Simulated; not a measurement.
With PBEsol in a plane-wave PAW code, CaS in the rock salt structure (Fm-3m) relaxes to a = 5.633 Å. Ca has 6 nearest neighbours from 2.82 Å (octahedral); S has 6 nearest neighbours from 2.82 Å (octahedral). Its formation energy from the elements is -2.22 eV/atom, with no fitted shifts.

The Kohn–Sham gap is 2.16 eV (indirect). The valence maximum lies at Γ and the conduction minimum at X (3 equivalent valleys). The screened hybrid HSE06 puts the gap at 3.33 eV. The electron mass is 0.29, 0.29, 1.4 mₑ (principal values).

An equation-of-state fit gives a bulk modulus of 61.6 GPa. The relaxed-ion elastic constants in GPa are C11 = 139, C12 = 23.1, C44 = 33.9. The elastic constants imply a Debye temperature near 463 K. Perturbation theory gives ε∞ = 5.21. Born charges are Ca +2.35, S -2.35 e.

Measured, for comparison: gap (eV) 4.43 [temperature not stated; as given in David Waroquiers, Aurélien Lherbier, Anna Miglio et al., Physical Review B (2013), arXiv:1302.6756] against 2.16; HSE06 3.33; a (Å) 5.689 [room temperature; as given in M J Lucero, T M Henderson, G E Scuseria, Journal of Physics Condensed Matter (2012), arXiv:1111.4515] against 5.633; B₀ (GPa) 64.0 [temperature not stated; as given in S. C. Rakesh Roshan, N. Yedukondalu, Rajmohan Muthaiah et al., ACS Applied Energy Materials (2021), arXiv:2110.13857] against 61.6. The calculation is for a static lattice.

The cell was relaxed with PBEsol under the symmetry of its start. The references are the lowest solids computed at this level, not always the standard phases.

Potentials: the later of the program's two PAW sets.
